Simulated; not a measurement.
# H₂S (triplet): wave-function methods side by side at distance H1–H2 along a hydrogen transfer = 1.012 Å, cc-pVDZ

How much of the correlation energy of H₂S (triplet) does each wave-function method recover here?

The runs use an electronic-structure code, Gaussian basis; cc-pVDZ, core rule «outside noble gas», up to 5 orbitals frozen.

Plan: UHF; CCSD(T) on ROHF; CCSD(T) on UHF; BCCD(T) on ROHF; CISD; CCSDT(Q) on ROHF; CCSDT(Q) on UHF; CCSDTQ on ROHF; CCSDTQ on UHF; CASSCF and MRCISD+Q, 4 electrons in 4 orbitals; CASSCF and NEVPT2, 4 electrons in 4 orbitals; CASSCF and MRCISD+Q, 8 electrons in 6 orbitals; CASSCF and MRCISD+Q(relaxed), 8 electrons in 6 orbitals; CASSCF and NEVPT2, 8 electrons in 6 orbitals; Full CI.

### 1 The geometry

The geometry derives from fragments relaxed apart (PBE0/def2-TZVP) and kept rigid, so it is no stationary point. A hydrogen atom is moved between rigid fragments.

3 atoms, charge 0, spin multiplicity 3.

Atoms are counted from 1 here; the program's logs count them from 0.

Bond lengths: H2–S3 1.380 Å.

Geometry (Å):

```xyz
3
H2S
H     0.0000    0.0000   -1.1347
H     0.0000    0.0000   -0.1227
S     0.0000    0.0000    1.2573
```

In the tables R marks a restricted open-shell determinant and U an unrestricted one; 'pair' is the active space of 4 electrons in 4 orbitals; 'valence' is the active space of 8 electrons in 6 orbitals; energies count from the table's Hartree-Fock row.

### 2 UHF

Input file in.yaml:

```yaml
crystal:
  periodic: [false, false, false]
  atoms:
    - {symbol: H, position_ang: [0.000000, 0.000000, -1.134667]}
    - {symbol: H, position_ang: [0.000000, 0.000000, -0.122667]}
    - {symbol: S, position_ang: [0.000000, 0.000000, 1.257333]}
basis:
  gaussian: {orbitals: cc-pVDZ}
magnetization: {spin_polarized: true, initial_magnetization: 2}
hamiltonian: {xc: hf}
output: {orbitals: {seedname: orbitals}}
```

On the command line:

```console
$ dft run in.yaml --threads 1 --pin off --events-out ev --progress --plain --max-ram 4096MiB --backend cpu
```

What it wrote:

```text
Functional definition: HF
  name "HF"
  cite "Fock, Z. Phys. 61, 126 (1930) doi:10.1007/BF01340294"
  parent pbe
  exchange = exact_x
  correlation = 0
280 factors; integrals over basis functions are off by at most 1.1e-3 eV
mean field evaluation 1: about -10844.9313 eV, gradient 7.0e0 eV
mean field evaluation 2: about -10844.9473 eV, gradient 6.9e0 eV
mean field evaluation 4: about -10845.5547 eV, gradient 1.2e0 eV
mean field evaluation 8: about -10845.5911 eV, gradient 8.2e-2 eV
mean field evaluation 16: about -10845.5059 eV, gradient 2.8e0 eV
mean field -10845.59130211 eV, -398.5681289466 hartree, gradient 1.5e-5 eV, S^2 2.031141; 0 other end points of the search recorded, 0 dependent functions left out
reference -10845.59130211 eV, -398.5681289466 hartree; 10, 8 occupied and 18, 20 virtual orbitals, 280 factors
Total energy: -10845.59130211 eV, -398.5681289466 hartree
```

Run time: 0.22 s. Hardware: 1 thread of AMD EPYC 7R13, shared host.

From the report: ⟨S²⟩ of the determinant 2.031 (pure triplet: 2.00).

### 3 CCSD(T) on ROHF

Edit in.yaml of step 2 so:

```diff
@@ -8,4 +8,3 @@
   gaussian: {orbitals: cc-pVDZ}
-magnetization: {spin_polarized: true, initial_magnetization: 2}
-hamiltonian: {xc: hf}
-output: {orbitals: {seedname: orbitals}}
+magnetization: {spin_polarized: false, initial_magnetization: 2}
+correlation: {method: ccsd_t, electrons: outside_noble_gas}
```

Same command.

What it wrote, shortened:

```text
Functional definition: HF
  name "HF"
  cite "Fock, Z. Phys. 61, 126 (1930) doi:10.1007/BF01340294"
  parent pbe
[...]
280 factors; integrals over basis functions are off by at most 1.1e-3 eV
[...]
mean field -10845.30889459 eV, -398.5577506619 hartree, gradient 2.9e-6 eV, S^2 2.000000; 5 other end points of the search recorded, 0 dependent functions left out
[...]
determinant -10845.30889459 eV, -398.5577506619 hartree, with singles and doubles -10849.55605283 eV, -398.7138308483 hartree
determinant -10843.37819767 eV, -398.4867988588 hartree, with singles and doubles -10847.58161538 eV, -398.6412716102 hartree
5 core orbitals not correlated: weight in the atoms' cores, before any rotation towards them, 1.000 or more for the frozen orbitals, at most 0.000 for the correlated occupied ones
reference -10845.30889459 eV, -398.5577506619 hartree; 5, 3 occupied and 18, 20 virtual orbitals, 280 factors
second order -3.44189431 eV of doubles, -0.15602363 eV of singles
cycle   1  -4.24715612 eV  change    2.1e-6 eV  update   2.4e-4
[...]
cycle   6  -4.24716076 eV  change   -5.2e-6 eV  update   1.9e-6
perturbative correction -0.08034750 eV, -0.0029527162 hartree
Total energy: -10849.63640285 eV, -398.7167836571 hartree
```

Run time: 1.9 s. Hardware: 1 thread of AMD EPYC 7R13, shared host.

From the report: correlation -4.3275 eV; T1 0.028; largest double amplitude 0.07.

### 4 CCSD(T) on UHF

Edit in.yaml of step 3 so:

```diff
@@ -8,3 +8,3 @@
   gaussian: {orbitals: cc-pVDZ}
-magnetization: {spin_polarized: false, initial_magnetization: 2}
+magnetization: {spin_polarized: true, initial_magnetization: 2}
 correlation: {method: ccsd_t, electrons: outside_noble_gas}
```

The command is unchanged.

What it wrote, shortened:

```text
Functional definition: HF
  name "HF"
  cite "Fock, Z. Phys. 61, 126 (1930) doi:10.1007/BF01340294"
  parent pbe
[...]
280 factors; integrals over basis functions are off by at most 1.1e-3 eV
[...]
mean field -10845.59130211 eV, -398.5681289466 hartree, gradient 5.0e-6 eV, S^2 2.031141; 3 other end points of the search recorded, 0 dependent functions left out
determinant -10845.59130211 eV, -398.5681289466 hartree, with singles and doubles -10849.56193456 eV, -398.7140469979 hartree
determinant -10843.53685468 eV, -398.4926293964 hartree, with singles and doubles -10847.58561654 eV, -398.6414186503 hartree
5 core orbitals not correlated: weight in the atoms' cores, before any rotation towards them, 1.000 or more for the frozen orbitals, at most 0.000 for the correlated occupied ones
reference -10845.59130211 eV, -398.5681289466 hartree; 5, 3 occupied and 18, 20 virtual orbitals, 280 factors
second order -3.29947547 eV of doubles, -0.00000000 eV of singles
cycle   1  -3.97074375 eV  change   -1.1e-4 eV  update   4.7e-4
[...]
cycle   6  -3.97082991 eV  change   -7.9e-6 eV  update   2.1e-6
perturbative correction -0.07444187 eV, -0.0027356881 hartree
Total energy: -10849.63657389 eV, -398.7167899425 hartree
```

It took 0.79 s on 1 thread of AMD EPYC 7R13, shared host.

From the report: ⟨S²⟩ of the determinant 2.031 (pure triplet: 2.00); correlation -4.0453 eV; T1 0.015; largest double amplitude 0.06.

### 5 BCCD(T) on ROHF

Edit in.yaml of step 4 so:

```diff
@@ -8,3 +8,3 @@
   gaussian: {orbitals: cc-pVDZ}
-magnetization: {spin_polarized: true, initial_magnetization: 2}
-correlation: {method: ccsd_t, electrons: outside_noble_gas}
+magnetization: {spin_polarized: false, initial_magnetization: 2}
+correlation: {method: bccd_t, electrons: outside_noble_gas}
```

Same command.

What it wrote, shortened:

```text
Functional definition: HF
  name "HF"
  cite "Fock, Z. Phys. 61, 126 (1930) doi:10.1007/BF01340294"
  parent pbe
[...]
280 factors; integrals over basis functions are off by at most 1.1e-3 eV
[...]
mean field -10845.30889459 eV, -398.5577506619 hartree, gradient 2.9e-6 eV, S^2 2.000000; 5 other end points of the search recorded, 0 dependent functions left out
[...]
determinant -10845.30889459 eV, -398.5577506619 hartree, with singles and doubles -10849.55605283 eV, -398.7138308483 hartree
determinant -10843.37819767 eV, -398.4867988588 hartree, with singles and doubles -10847.58161538 eV, -398.6412716102 hartree
5 core orbitals not correlated: weight in the atoms' cores, before any rotation towards them, 1.000 or more for the frozen orbitals, at most 0.000 for the correlated occupied ones
reference -10845.30889459 eV, -398.5577506619 hartree; 5, 3 occupied and 18, 20 virtual orbitals, 280 factors
second order -3.44189431 eV of doubles, -0.15602363 eV of singles
cycle   1  -4.25517298 eV  change   -8.0e-3 eV  update   5.9e-3
[...]
cycle   8  -4.25122101 eV  change   -3.0e-6 eV  update   5.7e-6
perturbative correction -0.07658074 eV, -0.0028142904 hartree
Total energy: -10849.63669635 eV, -398.7167944428 hartree
```

It took 1.1 s on 1 thread of AMD EPYC 7R13, shared host.

From the report: correlation -4.3278 eV; largest double amplitude 0.06.

### 6 CISD

Edit in.yaml of step 5 so:

```diff
@@ -9,2 +9,2 @@
 magnetization: {spin_polarized: false, initial_magnetization: 2}
-correlation: {method: bccd_t, electrons: outside_noble_gas}
+correlation: {active_space: {ras: {orbitals: [3, 2, 18], electrons: 8, max_holes: 2, max_particles: 2}, fixed_orbitals: true}}
```

The command is unchanged.

What it wrote:

```text
Functional definition: HF
  name "HF"
  cite "Fock, Z. Phys. 61, 126 (1930) doi:10.1007/BF01340294"
  parent pbe
  exchange = exact_x
  correlation = 0
280 factors; integrals over basis functions are off by at most 1.1e-3 eV
mean field evaluation 1: about -10844.9052 eV, gradient 7.1e0 eV
mean field evaluation 2: about -10844.9173 eV, gradient 7.1e0 eV
mean field evaluation 4: about -10845.2742 eV, gradient 1.0e0 eV
mean field evaluation 8: about -10845.3072 eV, gradient 2.4e-1 eV
mean field evaluation 16: about -10841.0016 eV, gradient 2.2e1 eV
mean field evaluation 32: about -10843.3782 eV, gradient 1.1e-6 eV
mean field -10845.30889459 eV, -398.5577506619 hartree, gradient 2.9e-6 eV, S^2 2.000000; 5 other end points of the search recorded, 0 dependent functions left out
reference -10845.30889459 eV, -398.5577506619 hartree; 10, 8 occupied and 18, 20 virtual orbitals, 280 factors
state -10849.38926762 eV, -398.7077016048 hartree
Total energy: -10849.38926762 eV, -398.7077016048 hartree
```

Wall time 0.73 s (1 thread of AMD EPYC 7R13, shared host).

From the report: 7,214 determinants.

### 7 CCSDT(Q) on ROHF

Edit in.yaml of step 6 so:

```diff
@@ -9,2 +9,2 @@
 magnetization: {spin_polarized: false, initial_magnetization: 2}
-correlation: {active_space: {ras: {orbitals: [3, 2, 18], electrons: 8, max_holes: 2, max_particles: 2}, fixed_orbitals: true}}
+correlation: {method: ccsdt_q, electrons: outside_noble_gas}
```

Same command.

What it wrote, shortened:

```text
Functional definition: HF
  name "HF"
  cite "Fock, Z. Phys. 61, 126 (1930) doi:10.1007/BF01340294"
  parent pbe
[...]
477 factors; integrals over basis functions are off by at most 2.2e-7 eV
[...]
mean field -10845.30890264 eV, -398.5577509575 hartree, gradient 2.9e-6 eV, S^2 2.000000; 5 other end points of the search recorded, 0 dependent functions left out
[...]
determinant -10845.30890264 eV, -398.5577509575 hartree, with singles and doubles -10849.55607128 eV, -398.7138315263 hartree
determinant -10843.37821127 eV, -398.4867993583 hartree, with singles and doubles -10847.58163113 eV, -398.6412721889 hartree
5 core orbitals not correlated: weight in the atoms' cores, before any rotation towards them, 1.000 or more for the frozen orbitals, at most 0.000 for the correlated occupied ones
reference -10845.30890264 eV, -398.5577509575 hartree; 5, 3 occupied and 18, 20 virtual orbitals, 477 factors
second order -3.44191104 eV of doubles, -0.15602390 eV of singles
cycle   1  -4.07099309 eV  change   -4.7e-1 eV  update   5.3e-2
[...]
cycle  13  -4.34131571 eV  change   -7.6e-7 eV  update   3.7e-7
perturbative correction -0.00539471 eV, -0.0001982521 hartree
Total energy: -10849.65561306 eV, -398.7174896192 hartree
```

It took 4.5 s on 1 thread of AMD EPYC 7R13, shared host.

From the report: correlation -4.3467 eV; T1 0.029; largest double amplitude 0.07.

### 8 CCSDT(Q) on UHF

Edit in.yaml of step 7 so:

```diff
@@ -8,3 +8,3 @@
   gaussian: {orbitals: cc-pVDZ}
-magnetization: {spin_polarized: false, initial_magnetization: 2}
+magnetization: {spin_polarized: true, initial_magnetization: 2}
 correlation: {method: ccsdt_q, electrons: outside_noble_gas}
```

Same command.

What it wrote, shortened:

```text
Functional definition: HF
  name "HF"
  cite "Fock, Z. Phys. 61, 126 (1930) doi:10.1007/BF01340294"
  parent pbe
[...]
477 factors; integrals over basis functions are off by at most 2.2e-7 eV
[...]
mean field -10845.59131074 eV, -398.5681292640 hartree, gradient 5.0e-6 eV, S^2 2.031141; 3 other end points of the search recorded, 0 dependent functions left out
determinant -10845.59131074 eV, -398.5681292640 hartree, with singles and doubles -10849.56195352 eV, -398.7140476945 hartree
determinant -10843.53686959 eV, -398.4926299442 hartree, with singles and doubles -10847.58563251 eV, -398.6414192372 hartree
5 core orbitals not correlated: weight in the atoms' cores, before any rotation towards them, 1.000 or more for the frozen orbitals, at most 0.000 for the correlated occupied ones
reference -10845.59131074 eV, -398.5681292640 hartree; 5, 3 occupied and 18, 20 virtual orbitals, 477 factors
second order -3.29949100 eV of doubles, -0.00000000 eV of singles
cycle   1  -3.77991332 eV  change   -4.8e-1 eV  update   5.3e-2
[...]
cycle  13  -4.05941421 eV  change   -2.2e-7 eV  update   8.0e-7
perturbative correction -0.00507335 eV, -0.0001864422 hartree
Total energy: -10849.65579830 eV, -398.7174964269 hartree
```

Wall time 4.1 s (1 thread of AMD EPYC 7R13, shared host).

From the report: ⟨S²⟩ of the determinant 2.031 (pure triplet: 2.00); correlation -4.0645 eV; T1 0.016; largest double amplitude 0.07.

### 9 CCSDTQ on ROHF

Edit in.yaml of step 8 so:

```diff
@@ -8,3 +8,3 @@
   gaussian: {orbitals: cc-pVDZ}
-magnetization: {spin_polarized: true, initial_magnetization: 2}
-correlation: {method: ccsdt_q, electrons: outside_noble_gas}
+magnetization: {spin_polarized: false, initial_magnetization: 2}
+correlation: {method: ccsdtq, electrons: outside_noble_gas}
```

On the command line:

```console
$ dft run in.yaml --threads 2 --pin off --events-out ev --progress --plain --max-ram 24576MiB --backend cuda --devices 0, --max-vram 18GiB
```

What it wrote, shortened:

```text
Functional definition: HF
  name "HF"
  cite "Fock, Z. Phys. 61, 126 (1930) doi:10.1007/BF01340294"
  parent pbe
[...]
477 factors; integrals over basis functions are off by at most 2.2e-7 eV
[...]
mean field -10845.30890264 eV, -398.5577509575 hartree, gradient 2.9e-6 eV, S^2 2.000000; 5 other end points of the search recorded, 0 dependent functions left out
[...]
determinant -10845.30890264 eV, -398.5577509575 hartree, with singles and doubles -10849.55607067 eV, -398.7138315037 hartree
determinant -10843.37821127 eV, -398.4867993583 hartree, with singles and doubles -10847.58163019 eV, -398.6412721545 hartree
5 core orbitals not correlated: weight in the atoms' cores, before any rotation towards them, 1.000 or more for the frozen orbitals, at most 0.000 for the correlated occupied ones
reference -10845.30890264 eV, -398.5577509575 hartree; 5, 3 occupied and 18, 20 virtual orbitals, 477 factors
second order -3.44191104 eV of doubles, -0.15602390 eV of singles
cycle   1  -4.07099427 eV  change   -4.7e-1 eV  update   5.3e-2
[...]
cycle  13  -4.34726820 eV  change   -8.3e-7 eV  update   7.9e-7
Total energy: -10849.65617084 eV, -398.7175101173 hartree
```

Run time: 21 s. Hardware: 1 × H100 (card shared with other runs) with 2 threads of AMD EPYC 7R13, shared host; peak host memory 0.82 GiB.

From the report: correlation -4.3473 eV; T1 0.029; largest double amplitude 0.07.

### 10 CCSDTQ on UHF

Edit in.yaml of step 9 so:

```diff
@@ -8,3 +8,3 @@
   gaussian: {orbitals: cc-pVDZ}
-magnetization: {spin_polarized: false, initial_magnetization: 2}
+magnetization: {spin_polarized: true, initial_magnetization: 2}
 correlation: {method: ccsdtq, electrons: outside_noble_gas}
```

The command is unchanged.

What it wrote, shortened:

```text
Functional definition: HF
  name "HF"
  cite "Fock, Z. Phys. 61, 126 (1930) doi:10.1007/BF01340294"
  parent pbe
[...]
477 factors; integrals over basis functions are off by at most 2.2e-7 eV
[...]
mean field -10845.59131074 eV, -398.5681292640 hartree, gradient 5.0e-6 eV, S^2 2.031141; 3 other end points of the search recorded, 0 dependent functions left out
determinant -10845.59131074 eV, -398.5681292640 hartree, with singles and doubles -10849.56195242 eV, -398.7140476540 hartree
determinant -10843.53686959 eV, -398.4926299442 hartree, with singles and doubles -10847.58563168 eV, -398.6414192064 hartree
5 core orbitals not correlated: weight in the atoms' cores, before any rotation towards them, 1.000 or more for the frozen orbitals, at most 0.000 for the correlated occupied ones
reference -10845.59131074 eV, -398.5681292640 hartree; 5, 3 occupied and 18, 20 virtual orbitals, 477 factors
second order -3.29949100 eV of doubles, -0.00000000 eV of singles
cycle   1  -3.77991435 eV  change   -4.8e-1 eV  update   5.3e-2
[...]
cycle  14  -4.06509982 eV  change   -7.7e-8 eV  update   6.3e-7
Total energy: -10849.65641056 eV, -398.7175189270 hartree
```

Run time: 15 s. Hardware: 1 × H100 (card shared with other runs) with 2 threads of AMD EPYC 7R13, shared host; peak host memory 0.82 GiB.

From the report: ⟨S²⟩ of the determinant 2.031 (pure triplet: 2.00); correlation -4.0651 eV; T1 0.016; largest double amplitude 0.07.

### 11 CASSCF and MRCISD+Q, 4 electrons in 4 orbitals

Edit in.yaml of step 10 so:

```diff
@@ -8,3 +8,3 @@
   gaussian: {orbitals: cc-pVDZ}
-magnetization: {spin_polarized: true, initial_magnetization: 2}
-correlation: {method: ccsdtq, electrons: outside_noble_gas}
+magnetization: {spin_polarized: false, initial_magnetization: 2}
+correlation: {method: fic_mrcisd_q, electrons: outside_noble_gas, active_space: {window: {electrons: 4, orbitals: 4}}}
```

On the command line:

```console
$ dft run in.yaml --threads 1 --pin off --events-out ev --progress --plain --max-ram 4096MiB --backend cpu
```

What it wrote, shortened:

```text
Functional definition: HF
  name "HF"
  cite "Fock, Z. Phys. 61, 126 (1930) doi:10.1007/BF01340294"
  parent pbe
[...]
280 factors; integrals over basis functions are off by at most 1.1e-3 eV
[...]
mean field -10845.30889459 eV, -398.5577506619 hartree, gradient 2.9e-6 eV, S^2 2.000000; 5 other end points of the search recorded, 0 dependent functions left out
reference -10845.30889459 eV, -398.5577506619 hartree; 10, 8 occupied and 18, 20 virtual orbitals, 280 factors
state -10845.93414450 eV, -398.5807281721 hartree
contracted CI cycle   1: correlation 0.00000000 eV, 0.0000000000 hartree, residual 1.47e1 eV
contracted CI cycle   2: correlation -3.41726562 eV, -0.1255821951 hartree, residual 2.31e0 eV
contracted CI cycle   3: correlation -3.50484987 eV, -0.1288008570 hartree, residual 5.47e-1 eV
[...]
contracted CI cycle   3: correlation -3.84334666 eV, -0.1412403846 hartree, residual 7.32e-1 eV
contracted CI cycle   4: correlation -3.85532413 eV, -0.1416805486 hartree, residual 2.31e-1 eV
contracted CI cycle   5: correlation -3.85666919 eV, -0.1417299785 hartree, residual 1.03e-1 eV
contracted CI cycle   6: correlation -3.85690379 eV, -0.1417385998 hartree, residual 4.01e-2 eV
contracted CI cycle   7: correlation -3.85693480 eV, -0.1417397394 hartree, residual 1.28e-2 eV
contracted CI cycle   8: correlation -3.85693768 eV, -0.1417398453 hartree, residual 4.08e-3 eV
contracted CI cycle   9: correlation -3.85693796 eV, -0.1417398556 hartree, residual 1.23e-3 eV
contracted CI cycle  10: correlation -3.85693798 eV, -0.1417398565 hartree, residual 3.45e-4 eV
state -10845.51270476 eV, -398.5652405474 hartree; corrected -10849.65810905 eV, -398.7175813452 hartree
state -10845.93414450 eV, -398.5807281721 hartree; corrected -10849.66159231 eV, -398.7177093526 hartree
Total energy: -10849.66159231 eV, -398.7177093526 hartree
```

It took 1.3 s on 1 thread of AMD EPYC 7R13, shared host.

From the report: 18 determinants; active occupations 1.97, 1.00, 1.00, 0.03.

### 12 CASSCF and NEVPT2, 4 electrons in 4 orbitals

Edit in.yaml of step 11 so:

```diff
@@ -9,2 +9,2 @@
 magnetization: {spin_polarized: false, initial_magnetization: 2}
-correlation: {method: fic_mrcisd_q, electrons: outside_noble_gas, active_space: {window: {electrons: 4, orbitals: 4}}}
+correlation: {method: sc_nevpt2, electrons: outside_noble_gas, active_space: {window: {electrons: 4, orbitals: 4}}}
```

The command is unchanged.

What it wrote, shortened:

```text
Functional definition: HF
  name "HF"
  cite "Fock, Z. Phys. 61, 126 (1930) doi:10.1007/BF01340294"
  parent pbe
[...]
280 factors; integrals over basis functions are off by at most 1.1e-3 eV
[...]
mean field -10845.30889459 eV, -398.5577506619 hartree, gradient 2.9e-6 eV, S^2 2.000000; 5 other end points of the search recorded, 0 dependent functions left out
reference -10845.30889459 eV, -398.5577506619 hartree; 10, 8 occupied and 18, 20 virtual orbitals, 280 factors
state -10845.93414450 eV, -398.5807281721 hartree
state -10845.93414450 eV, -398.5807281721 hartree; corrected -10848.98516460 eV, -398.6928510927 hartree
state -10845.51270476 eV, -398.5652405474 hartree
state -10845.51270476 eV, -398.5652405474 hartree; corrected -10848.87167770 eV, -398.6886805263 hartree
state -10845.93414450 eV, -398.5807281721 hartree; corrected -10848.98516460 eV, -398.6928510927 hartree
Total energy: -10848.98516460 eV, -398.6928510927 hartree
```

Wall time 0.76 s (1 thread of AMD EPYC 7R13, shared host).

From the report: 18 determinants; active occupations 1.97, 1.00, 1.00, 0.03.

(Part 1 of 2 ends here.)
